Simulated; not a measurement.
**Where PBE holds and where it fails for 2H WSe2**

Programs: an electronic-structure code.

```
property                                                       PBE     LDA  PBEsol  r²SCAN  reference  PBE less reference
-------------------------------------------------  ---------------  ------  ------  ------  ---------  ------------------
lattice constant a (Å)                                       3.321   3.250   3.271   3.315     3.282*             +1.19 %
c axis length (Å)                                           15.107  12.819  13.225  13.717     12.96*             +16.6 %
cohesive energy (eV/atom)                                     5.11    6.35    5.66    4.95          –                   –
band gap (eV), at the measured cell, all with SOC  0.87 (indirect)    0.82    0.84    1.00       1.2*            -0.33 eV
high-frequency dielectric constant                            10.0    12.9       –    11.0          –                   –
dielectric constant ε0 (ions relaxed)                         10.1    13.1       –    11.1          –                   –
elastic constant C11 (GPa)                                     157     211     196     189          –                   –
elastic constant C33 (GPa)                                    1.71    51.9    26.5    20.1          –                   –
elastic constant C44 (GPa)                                    0.69    20.9    13.1    7.76          –                   –
Voigt–Reuss–Hill bulk modulus (GPa)                           21.8    54.4    40.2    36.6          –                   –
polycrystal shear modulus (GPa)                               16.6    42.9    33.7    27.6          –                   –
formation enthalpy (eV/atom)                                -0.561  -0.607  -0.595  -0.612          –                   –
interlayer binding energy (meV/Å²)                             0.6    13.4     4.5     5.0          –                   –
Γ–Γ gap (eV), at the measured cell, all with SOC              2.43    2.41    2.43    2.56          –                   –
```

PBE is well off the measurement for the lattice constant a (+1.19 %); lattice parameter c (+16.6 %).  In between, or not called against an uncorrected reference: band gap (-0.33 eV). Where no measured value is used, PBE differs from r²SCAN by +0.16 eV/atom in the cohesive energy; from r²SCAN by -9.1 % in the high-frequency dielectric constant; from r²SCAN by -9.0 % in the static dielectric constant; from r²SCAN by -16.9 % in the elastic constant C11; from r²SCAN by -91 % in the elastic constant C33; from r²SCAN by -91 % in the elastic constant C44; from r²SCAN by -40 % in the Voigt–Reuss–Hill bulk modulus; from r²SCAN by -40 % in the Voigt–Reuss–Hill shear modulus; from r²SCAN by +0.051 eV/atom in the formation enthalpy; from r²SCAN by -88 % in the interlayer binding energy; from r²SCAN by -0.13 eV in the direct gap at Γ.

A star marks values at room or unstated temperature without corrections; heat and zero-point motion as a rule enlarge cells and lower moduli and gaps.

Called well off beyond 0.38 eV for the band gap (bounds picked here from the quality of each reference); against an uncorrected reference the lattice constant a is called beyond 0.5 % where a correction would as a rule widen the miss, else beyond 3 %; against an uncorrected reference the lattice parameter c is called beyond 1 % where a correction would as a rule widen the miss, else beyond 3 %.

Free atoms are spin-polarised, in the lowest state found; at levels without +SOC their spin–orbit coupling is left out.

Spin–orbit coupling is included in the two gap rows and left out of all the others; its size isn't shown.

Differences are worked out from the printed values.

The references are measured values: lattice constant a room temperature, lattice parameter c room temperature, band gap room temperature.

Unless a row names a cell, each level is at its own relaxed cell.

Density-functional gaps are differences of (generalised) Kohn–Sham levels.

Caveats: LDA has no dispersion term either, though it tends to give short spacings of layers, chains or molecules (LDA); an element that serves as reference has a cell well above its measured volume (PBE, r²SCAN); for a layered or molecular solid the relaxed cell lies over 5 % above the published volume, where the minimum can be shallow (PBE, r²SCAN); the cell comes from a level without a dispersion term, which matters for the spacing of layers, chains or molecules (PBE, PBEsol, r²SCAN). The program's density-functional and Hartree–Fock values are scalar-relativistic unless marked +SOC, with PAW data made under PBE.

References as tabulated in arXiv:1605.07067; Bastos et al. (2019), arXiv:1903.08112.
